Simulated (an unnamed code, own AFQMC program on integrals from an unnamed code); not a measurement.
# AlH₄+ (singlet): quantum Monte Carlo beside coupled cluster, 6-31G

Aim: compute AlH₄+ (singlet) with auxiliary-field quantum Monte Carlo on the same integrals as coupled cluster, and set the energies side by side.

Computed with the unnamed code, Gaussian basis, and an in-house AFQMC program on its integrals; all values are calculated. Level: 6-31G, frozen cores.

Plan: Full CI; PBE (unrestricted); r2SCAN (unrestricted); CCSD(T) on RHF; PBE0 (unrestricted); B3LYP (unrestricted); Full CI; wB97M-V (unrestricted); B2PLYP (unrestricted); CCSDT(Q) on RHF; CCSDTQ on RHF; CCSD(T) on RHF; CCSD(T) on RHF; PBE (unrestricted); r2SCAN (unrestricted); PBE0 (unrestricted); B3LYP (unrestricted); wB97M-V (unrestricted); B2PLYP (unrestricted); Phaseless AFQMC, CISD trial on RHF; Phaseless AFQMC, CID trial on RHF; Phaseless AFQMC, first-order trial on RHF; UHF.

### Step 1. The system

The geometry is a PBE0/def2-TZVP stationary point (not a proven minimum) of the parent state, kept for this charge and spin.

5 atoms, charge 1, spin multiplicity 1.

Atoms are counted from 1 here; the program's logs count them from 0.

Bond lengths: Al1–H4 1.595 Å, Al1–H5 1.595 Å, H2–H3 0.766 Å. Angles: H4–Al1–H5 120.0°.

Coordinates:

```xyz
5

Al   -0.0599    0.0001   -0.1328
H     0.4487    0.0018    1.9858
H    -0.3171   -0.0089    1.9564
H     0.7333    1.3833   -0.1888
H     0.7376   -1.3801   -0.1993
```

### Step 2. Full CI

in.yaml

```yaml
crystal:
  periodic: [false, false, false]
  atoms:
    - {symbol: Al, position_ang: [-0.059867, 0.000147, -0.132768]}
    - {symbol: H, position_ang: [0.448722, 0.001802, 1.985772]}
    - {symbol: H, position_ang: [-0.317066, -0.008906, 1.956389]}
    - {symbol: H, position_ang: [0.733301, 1.383310, -0.188797]}
    - {symbol: H, position_ang: [0.737612, -1.380129, -0.199290]}
basis:
  gaussian: {orbitals: 6-31G}
total_charge: 1
correlation: {method: fci, electrons: outside_noble_gas}
```

Started as:

```console
dft run in.yaml --threads 1 --pin off --events-out ev --progress --plain --max-ram 24576MiB --backend cuda --devices 0, --max-vram 18GiB
```

The program printed, cut to the lines that bear on the results:

```text
Functional definition: HF
  name "HF"
  cite "Fock, Z. Phys. 61, 126 (1930) doi:10.1007/BF01340294"
  parent pbe
[...]
463 factors; integrals over basis functions are off by at most 9.7e-8 eV
[...]
mean field -6635.07619473 eV, -243.8345527401 hartree, gradient 1.9e-6 eV, S^2 0.000000; 0 other end points of the search recorded, 0 dependent functions left out
5 core orbitals not correlated: weight in the atoms' cores, before any rotation towards them, 1.000 or more for the frozen orbitals, at most 0.000 for the correlated occupied ones
reference -6635.07619473 eV, -243.8345527401 hartree; 3, 3 occupied and 13, 13 virtual orbitals, 463 factors
state -6637.14594416 eV, -243.9106146287 hartree
Total energy: -6637.14594416 eV, -243.9106146287 hartree
```

It took 1.8 s on 1 × NVIDIA H100 80GB HBM3 with 1 thread of AMD EPYC 7R13 (Zen 3), shared host; peak host memory 1.5 GiB.

From the report: 313,600 determinants, symmetry A.

### Step 3. PBE (unrestricted)

in.yaml: that of step 2 with these lines changed.

```diff
@@ -11,2 +11,4 @@
 total_charge: 1
-correlation: {method: fci, electrons: outside_noble_gas}
+magnetization: {spin_polarized: true, initial_magnetization: 0}
+hamiltonian: {xc: {name: PBE}}
+output: {orbitals: {seedname: orbitals}}
```

Started as:

```console
dft run in.yaml --threads 1 --pin off --events-out ev --progress --plain --max-ram 8192MiB --backend cpu
```

The program printed, cut to the lines that bear on the results:

```text
Functional definition: PBE
  name "PBE"
  cite "Perdew, Burke & Ernzerhof, Phys. Rev. Lett. 77, 3865 (1996) doi:10.1103/PhysRevLett.77.3865"
  parent pbe
[...]
266 factors; integrals over basis functions are off by at most 1.1e-3 eV
[...]
mean field -6646.67154084 eV, -244.2606738503 hartree, gradient 4.3e-5 eV, S^2 0.000000; 0 other end points of the search recorded, 0 dependent functions left out
reference -6646.67157306 eV, -244.2606750340 hartree; 8, 8 occupied and 13, 13 virtual orbitals, 266 factors
Total energy: -6646.67157306 eV, -244.2606750340 hartree
```

Run time: 0.39 s. Hardware: 1 thread of AMD EPYC 7R13 (Zen 3), shared host; peak memory 1.5 GiB.

From the report: ⟨S²⟩ of the determinant 0.000 (pure singlet: 0.00).

### Step 4. r2SCAN (unrestricted)

in.yaml: that of step 3 with these lines changed.

```diff
@@ -12,3 +12,2 @@
 magnetization: {spin_polarized: true, initial_magnetization: 0}
-hamiltonian: {xc: {name: PBE}}
-output: {orbitals: {seedname: orbitals}}
+hamiltonian: {xc: {name: r2SCAN}}
```

Launched as before.

The program printed, cut to the lines that bear on the results:

```text
Functional definition: r2SCAN
  name "r2SCAN"
  cite "Furness, Kaplan, Ning, Perdew & Sun, J. Phys. Chem. Lett. 11, 8208 (2020) doi:10.1021/acs.jpclett.0c02405"
  cite "Furness, Kaplan, Ning, Perdew & Sun, J. Phys. Chem. Lett. 11, 9248 (2020) doi:10.1021/acs.jpclett.0c03077"
  parent r2scan
[...]
266 factors; integrals over basis functions are off by at most 1.1e-3 eV
[...]
mean field -6649.73971761 eV, -244.3734272669 hartree, gradient 7.2e-5 eV, S^2 0.000000; 0 other end points of the search recorded, 0 dependent functions left out
reference -6649.73972852 eV, -244.3734276678 hartree; 8, 8 occupied and 13, 13 virtual orbitals, 266 factors
Total energy: -6649.73972852 eV, -244.3734276678 hartree
```

Run time: 0.81 s. Hardware: 1 thread of AMD EPYC 7R13 (Zen 3), shared host; peak memory 1.5 GiB.

From the report: ⟨S²⟩ of the determinant 0.000 (pure singlet: 0.00).

### Step 5. CCSD(T) on RHF

in.yaml: that of step 4 with these lines changed.

```diff
@@ -11,3 +11,3 @@
 total_charge: 1
-magnetization: {spin_polarized: true, initial_magnetization: 0}
-hamiltonian: {xc: {name: r2SCAN}}
+magnetization: {spin_polarized: false}
+correlation: {method: ccsd_t, electrons: outside_noble_gas, hamiltonian_folder: ham}
```

Started as:

```console
dft run in.yaml --threads 1 --pin off --events-out ev --progress --plain --max-ram 24576MiB --backend cuda --devices 0, --max-vram 18GiB
```

The program printed, cut to the lines that bear on the results:

```text
Functional definition: HF
  name "HF"
  cite "Fock, Z. Phys. 61, 126 (1930) doi:10.1007/BF01340294"
  parent pbe
[...]
266 factors; integrals over basis functions are off by at most 1.1e-3 eV
[...]
mean field -6635.07613555 eV, -243.8345505655 hartree, gradient 2.2e-6 eV, S^2 0.000000; 0 other end points of the search recorded, 0 dependent functions left out
5 core orbitals not correlated: weight in the atoms' cores, before any rotation towards them, 1.000 or more for the frozen orbitals, at most 0.000 for the correlated occupied ones
reference -6635.07613555 eV, -243.8345505655 hartree; 3, 3 occupied and 13, 13 virtual orbitals, 266 factors
second order -1.40003522 eV of doubles, -0.00000000 eV of singles
cycle   1  -1.80079985 eV  change   -4.0e-1 eV  update   5.8e-2
[...]
cycle  10  -2.04365683 eV  change   -2.9e-6 eV  update   8.5e-7
perturbative correction -0.01712404 eV, -0.0006292970 hartree
Total energy: -6637.13691642 eV, -243.9102828655 hartree
```

Run time: 1.3 s. Hardware: 1 × NVIDIA H100 80GB HBM3 with 1 thread of AMD EPYC 7R13 (Zen 3), shared host; peak host memory 1.5 GiB.

From the report: correlation -2.0608 eV; T1 0.018; largest double amplitude 0.05.

This run also writes the integrals to the folder ham.

### Step 6. PBE0 (unrestricted)

in.yaml: that of step 5 with these lines changed.

```diff
@@ -11,3 +11,4 @@
 total_charge: 1
-magnetization: {spin_polarized: false}
-correlation: {method: ccsd_t, electrons: outside_noble_gas, hamiltonian_folder: ham}
+magnetization: {spin_polarized: true, initial_magnetization: 0}
+hamiltonian: {xc: {name: PBE0}}
+output: {orbitals: {seedname: orbitals}}
```

Started as:

```console
dft run in.yaml --threads 1 --pin off --events-out ev --progress --plain --max-ram 8192MiB --backend cpu
```

The program printed, cut to the lines that bear on the results:

```text
Functional definition: PBE0
  name "PBE0"
  cite "Adamo & Barone, J. Chem. Phys. 110, 6158 (1999) doi:10.1063/1.478522"
  cite "Perdew, Burke & Ernzerhof, Phys. Rev. Lett. 77, 3865 (1996) doi:10.1103/PhysRevLett.77.3865"
  parent pbe
[...]
266 factors; integrals over basis functions are off by at most 1.1e-3 eV
[...]
mean field -6647.33174192 eV, -244.2849357923 hartree, gradient 8.1e-6 eV, S^2 0.000000; 0 other end points of the search recorded, 0 dependent functions left out
reference -6647.33176581 eV, -244.2849366701 hartree; 8, 8 occupied and 13, 13 virtual orbitals, 266 factors
Total energy: -6647.33176581 eV, -244.2849366701 hartree
```

Run time: 0.39 s. Hardware: 1 thread of AMD EPYC 7R13 (Zen 3), shared host; peak memory 1.5 GiB.

From the report: ⟨S²⟩ of the determinant 0.000 (pure singlet: 0.00).

### Step 7. B3LYP (unrestricted)

in.yaml: that of step 6 with these lines changed.

```diff
@@ -12,3 +12,2 @@
 magnetization: {spin_polarized: true, initial_magnetization: 0}
-hamiltonian: {xc: {name: PBE0}}
-output: {orbitals: {seedname: orbitals}}
+hamiltonian: {xc: {name: B3LYP}}
```

Same command.

The program printed, cut to the lines that bear on the results:

```text
Functional definition: B3LYP
  name "B3LYP"
  cite "Stephens, Devlin, Chabalowski & Frisch, J. Phys. Chem. 98, 11623 (1994) doi:10.1021/j100096a001"
  cite "Becke, Phys. Rev. A 38, 3098 (1988) doi:10.1103/PhysRevA.38.3098"
  cite "Lee, Yang & Parr, Phys. Rev. B 37, 785 (1988) doi:10.1103/PhysRevB.37.785"
  cite "Vosko, Wilk & Nusair, Can. J. Phys. 58, 1200 (1980) doi:10.1139/p80-159"
[...]
266 factors; integrals over basis functions are off by at most 1.1e-3 eV
[...]
mean field -6651.51836003 eV, -244.4387911701 hartree, gradient 5.6e-6 eV, S^2 0.000000; 0 other end points of the search recorded, 0 dependent functions left out
reference -6651.51855304 eV, -244.4387982631 hartree; 8, 8 occupied and 13, 13 virtual orbitals, 266 factors
Total energy: -6651.51855304 eV, -244.4387982631 hartree
```

Run time: 0.45 s. Hardware: 1 thread of AMD EPYC 7R13 (Zen 3), shared host; peak memory 1.5 GiB.

From the report: ⟨S²⟩ of the determinant 0.000 (pure singlet: 0.00).

### Step 8. Full CI

in.yaml

```yaml
hamiltonian:
  integrals:
    folder: ../ham
correlation: {method: fci}
```

Started as:

```console
dft run in.yaml --threads 1 --pin off --events-out ev --progress --plain --max-ram 24576MiB --backend cuda --devices 0, --max-vram 18GiB
```

The program printed:

```text
Functional definition: HF
  name "HF"
  cite "Fock, Z. Phys. 61, 126 (1930) doi:10.1007/BF01340294"
  parent pbe
  exchange = exact_x
  correlation = 0
reference -6635.07613555 eV, -243.8345505655 hartree; 3, 3 occupied and 13, 13 virtual orbitals, 266 factors
state -6637.14586790 eV, -243.9106118264 hartree
Total energy: -6637.14586790 eV, -243.9106118264 hartree
```

Run time: 1.1 s. Hardware: 1 × NVIDIA H100 80GB HBM3 with 1 thread of AMD EPYC 7R13 (Zen 3), shared host; peak host memory 1.5 GiB.

From the report: 313,600 determinants.

### Step 9. wB97M-V (unrestricted)

in.yaml

```yaml
crystal:
  periodic: [false, false, false]
  atoms:
    - {symbol: Al, position_ang: [-0.059867, 0.000147, -0.132768]}
    - {symbol: H, position_ang: [0.448722, 0.001802, 1.985772]}
    - {symbol: H, position_ang: [-0.317066, -0.008906, 1.956389]}
    - {symbol: H, position_ang: [0.733301, 1.383310, -0.188797]}
    - {symbol: H, position_ang: [0.737612, -1.380129, -0.199290]}
basis:
  gaussian: {orbitals: 6-31G}
total_charge: 1
magnetization: {spin_polarized: true, initial_magnetization: 0}
hamiltonian: {xc: {name: wB97M-V}}
output: {orbitals: {seedname: orbitals}}
```

Started as:

```console
dft run in.yaml --threads 1 --pin off --events-out ev --progress --plain --max-ram 8192MiB --backend cpu
```

The program printed, cut to the lines that bear on the results:

```text
Functional definition: wB97M-V
  name "wB97M-V"
  cite "Mardirossian & Head-Gordon, J. Chem. Phys. 144, 214110 (2016) doi:10.1063/1.4952647"
  cite "Becke, J. Chem. Phys. 107, 8554 (1997) doi:10.1063/1.475007"
  cite "Vydrov & Van Voorhis, J. Chem. Phys. 133, 244103 (2010) doi:10.1063/1.3521275"
  # Of w^i u^j: cxij and so on, Table III.
[...]
  gx(w, u) = 1 - cx + cx01*u + cx10*w
[...]
266 factors; integrals over basis functions are off by at most 1.1e-3 eV
121 factors; integrals over basis functions are off by at most 6.9e-6 eV
[...]
mean field -6649.79382738 eV, -244.3754157641 hartree, gradient 3.9e-5 eV, S^2 0.000000; 0 other end points of the search recorded, 0 dependent functions left out
reference -6649.79386630 eV, -244.3754171944 hartree; 8, 8 occupied and 13, 13 virtual orbitals, 266 factors
Total energy: -6649.79386630 eV, -244.3754171944 hartree
```

Wall time 1.6 s (1 thread of AMD EPYC 7R13 (Zen 3), shared host); peak memory 1.5 GiB.

From the report: ⟨S²⟩ of the determinant 0.000 (pure singlet: 0.00).

### Step 10. B2PLYP (unrestricted)

in.yaml: that of step 9 with these lines changed.

```diff
@@ -12,3 +12,3 @@
 magnetization: {spin_polarized: true, initial_magnetization: 0}
-hamiltonian: {xc: {name: wB97M-V}}
-output: {orbitals: {seedname: orbitals}}
+hamiltonian: {xc: {name: B2PLYP}}
+correlation: {electrons: outside_noble_gas}
```

The command is unchanged.

The program printed, cut to the lines that bear on the results:

```text
Functional definition: B2PLYP
  name "B2PLYP"
  cite "Grimme, J. Chem. Phys. 124, 034108 (2006) doi:10.1063/1.2148954"
  cite "Becke, Phys. Rev. A 38, 3098 (1988) doi:10.1103/PhysRevA.38.3098"
  cite "Lee, Yang & Parr, Phys. Rev. B 37, 785 (1988) doi:10.1103/PhysRevB.37.785"
[...]
266 factors; integrals over basis functions are off by at most 1.1e-3 eV
[...]
mean field -6646.37872824 eV, -244.2499131854 hartree, gradient 5.7e-6 eV, S^2 0.000000; 0 other end points of the search recorded, 0 dependent functions left out
5 core orbitals not correlated: weight in the atoms' cores, before any rotation towards them, 1.000 or more for the frozen orbitals, at most 0.000 for the correlated occupied ones
reference -6646.37885092 eV, -244.2499176938 hartree; 3, 3 occupied and 13, 13 virtual orbitals, 266 factors
second order -1.82634175 eV of doubles, -0.00000000 eV of singles
Total energy: -6646.87196319 eV, -244.2680392356 hartree
```

It took 0.45 s on 1 thread of AMD EPYC 7R13 (Zen 3), shared host; peak memory 1.5 GiB.

From the report: ⟨S²⟩ of the determinant 0.000 (pure singlet: 0.00).

### Step 11. CCSDT(Q) on RHF

in.yaml: that of step 10 with these lines changed.

```diff
@@ -11,4 +11,3 @@
 total_charge: 1
-magnetization: {spin_polarized: true, initial_magnetization: 0}
-hamiltonian: {xc: {name: B2PLYP}}
-correlation: {electrons: outside_noble_gas}
+magnetization: {spin_polarized: false}
+correlation: {method: ccsdt_q, electrons: outside_noble_gas}
```

Started as:

```console
dft run in.yaml --threads 1 --pin off --events-out ev --progress --plain --max-ram 24576MiB --backend cuda --devices 0, --max-vram 18GiB
```

The program printed, cut to the lines that bear on the results:

```text
Functional definition: HF
  name "HF"
  cite "Fock, Z. Phys. 61, 126 (1930) doi:10.1007/BF01340294"
  parent pbe
[...]
463 factors; integrals over basis functions are off by at most 9.7e-8 eV
[...]
mean field -6635.07619473 eV, -243.8345527401 hartree, gradient 1.9e-6 eV, S^2 0.000000; 0 other end points of the search recorded, 0 dependent functions left out
5 core orbitals not correlated: weight in the atoms' cores, before any rotation towards them, 1.000 or more for the frozen orbitals, at most 0.000 for the correlated occupied ones
reference -6635.07619473 eV, -243.8345527401 hartree; 3, 3 occupied and 13, 13 virtual orbitals, 463 factors
second order -1.40008465 eV of doubles, -0.00000000 eV of singles
cycle   1  -1.80082881 eV  change   -4.0e-1 eV  update   5.9e-2
[...]
cycle  12  -2.06962384 eV  change   -6.7e-9 eV  update   2.9e-7
perturbative correction -0.00014637 eV, -0.0000053789 hartree
Total energy: -6637.14596493 eV, -243.9106153922 hartree
```

Run time: 3.2 s. Hardware: 1 × NVIDIA H100 80GB HBM3 with 1 thread of AMD EPYC 7R13 (Zen 3), shared host; peak host memory 1.5 GiB.

From the report: correlation -2.0698 eV; T1 0.018; largest double amplitude 0.05.

### Step 12. CCSDTQ on RHF

in.yaml: that of step 11 with these lines changed.

```diff
@@ -12,2 +12,2 @@
 magnetization: {spin_polarized: false}
-correlation: {method: ccsdt_q, electrons: outside_noble_gas}
+correlation: {method: ccsdtq, electrons: outside_noble_gas}
```

Launched as before.

The program printed, cut to the lines that bear on the results:

```text
Functional definition: HF
  name "HF"
  cite "Fock, Z. Phys. 61, 126 (1930) doi:10.1007/BF01340294"
  parent pbe
[...]
463 factors; integrals over basis functions are off by at most 9.7e-8 eV
[...]
mean field -6635.07619473 eV, -243.8345527401 hartree, gradient 1.9e-6 eV, S^2 0.000000; 0 other end points of the search recorded, 0 dependent functions left out
5 core orbitals not correlated: weight in the atoms' cores, before any rotation towards them, 1.000 or more for the frozen orbitals, at most 0.000 for the correlated occupied ones
reference -6635.07619473 eV, -243.8345527401 hartree; 3, 3 occupied and 13, 13 virtual orbitals, 463 factors
second order -1.40008465 eV of doubles, -0.00000000 eV of singles
cycle   1  -1.80082949 eV  change   -4.0e-1 eV  update   5.9e-2
[...]
cycle  12  -2.06975678 eV  change   -1.5e-7 eV  update   3.4e-7
Total energy: -6637.14595151 eV, -243.9106148990 hartree
```

Wall time 4 s (1 × NVIDIA H100 80GB HBM3 with 1 thread of AMD EPYC 7R13 (Zen 3), shared host); peak host memory 1.5 GiB.

From the report: correlation -2.0698 eV; T1 0.018; largest double amplitude 0.05.

### Step 13. CCSD(T) on RHF

in.yaml: that of step 12 with these lines changed.

```diff
@@ -9,5 +9,5 @@
 basis:
-  gaussian: {orbitals: 6-31G}
+  gaussian: {orbitals: def2-TZVPP}
 total_charge: 1
 magnetization: {spin_polarized: false}
-correlation: {method: ccsdtq, electrons: outside_noble_gas}
+correlation: {method: ccsd_t, electrons: outside_noble_gas}
```

Same command.

The program printed, cut to the lines that bear on the results:

```text
Functional definition: HF
  name "HF"
  cite "Fock, Z. Phys. 61, 126 (1930) doi:10.1007/BF01340294"
  parent pbe
[...]
549 factors; integrals over basis functions are off by at most 1.1e-3 eV
[...]
mean field -6636.63788407 eV, -243.8919437649 hartree, gradient 3.2e-6 eV, S^2 0.000000; 0 other end points of the search recorded, 0 dependent functions left out
5 core orbitals not correlated: weight in the atoms' cores, before any rotation towards them, 1.000 or more for the frozen orbitals, at most 0.000 for the correlated occupied ones
reference -6636.63788407 eV, -243.8919437649 hartree; 3, 3 occupied and 90, 90 virtual orbitals, 549 factors
second order -2.67053156 eV of doubles, -0.00000000 eV of singles
cycle   1  -3.13876381 eV  change   -4.7e-1 eV  update   5.5e-2
[...]
cycle   9  -3.36816976 eV  change    5.7e-6 eV  update   7.1e-6
perturbative correction -0.03819265 eV, -0.0014035540 hartree
Total energy: -6640.04424648 eV, -244.0171252746 hartree
```

It took 2.4 s on 1 × NVIDIA H100 80GB HBM3 with 1 thread of AMD EPYC 7R13 (Zen 3), shared host; peak host memory 1.5 GiB.

From the report: correlation -3.4064 eV; T1 0.012; largest double amplitude 0.04.

### Step 14. CCSD(T) on RHF

in.yaml: that of step 13 with these lines changed.

```diff
@@ -9,3 +9,3 @@
 basis:
-  gaussian: {orbitals: def2-TZVPP}
+  gaussian: {orbitals: "def2-QZVPP.json"}
 total_charge: 1
```

Same command.

The program printed, cut to the lines that bear on the results:

```text
Functional definition: HF
  name "HF"
  cite "Fock, Z. Phys. 61, 126 (1930) doi:10.1007/BF01340294"
  parent pbe
[...]
1080 factors; integrals over basis functions are off by at most 1.3e-3 eV
[...]
mean field -6636.85389965 eV, -243.8998821911 hartree, gradient 9.9e-7 eV, S^2 0.000000; 0 other end points of the search recorded, 0 dependent functions left out
5 core orbitals not correlated: weight in the atoms' cores, before any rotation towards them, 1.000 or more for the frozen orbitals, at most 0.000 for the correlated occupied ones
reference -6636.85389965 eV, -243.8998821911 hartree; 3, 3 occupied and 182, 182 virtual orbitals, 1080 factors
second order -2.83754166 eV of doubles, -0.00000000 eV of singles
cycle   1  -3.26080208 eV  change   -4.2e-1 eV  update   5.4e-2
[...]
cycle  10  -3.49028205 eV  change    4.2e-6 eV  update   2.6e-6
perturbative correction -0.04246585 eV, -0.0015605912 hartree
Total energy: -6640.38664755 eV, -244.0297082819 hartree
```

Wall time 3.1 s (1 × NVIDIA H100 80GB HBM3 with 1 thread of AMD EPYC 7R13 (Zen 3), shared host); peak host memory 1.5 GiB.

From the report: correlation -3.5327 eV; T1 0.012; largest double amplitude 0.04.

### Step 15. PBE (unrestricted)

in.yaml: that of step 14 with these lines changed.

```diff
@@ -9,5 +9,6 @@
 basis:
-  gaussian: {orbitals: "def2-QZVPP.json"}
+  gaussian: {orbitals: def2-TZVP}
 total_charge: 1
-magnetization: {spin_polarized: false}
-correlation: {method: ccsd_t, electrons: outside_noble_gas}
+magnetization: {spin_polarized: true, initial_magnetization: 0}
+hamiltonian: {xc: {name: PBE}}
+output: {orbitals: {seedname: orbitals}}
```

Started as:

```console
dft run in.yaml --threads 1 --pin off --events-out ev --progress --plain --max-ram 8192MiB --backend cpu
```

The program printed, cut to the lines that bear on the results:

```text
Functional definition: PBE
  name "PBE"
  cite "Perdew, Burke & Ernzerhof, Phys. Rev. Lett. 77, 3865 (1996) doi:10.1103/PhysRevLett.77.3865"
  parent pbe
[...]
435 factors; their error is unknown
[...]
mean field -6647.96726979 eV, -244.3082910107 hartree, gradient 3.7e-5 eV, S^2 0.000000; 0 other end points of the search recorded, 0 dependent functions left out
reference -6647.96730908 eV, -244.3082924544 hartree; 8, 8 occupied and 53, 53 virtual orbitals, 435 factors
Total energy: -6647.96730908 eV, -244.3082924544 hartree
```

It took 0.66 s on 1 thread of AMD EPYC 7R13 (Zen 3), shared host; peak memory 1.5 GiB.

From the report: ⟨S²⟩ of the determinant 0.000 (pure singlet: 0.00).

(Part 1 of 2 ends here.)
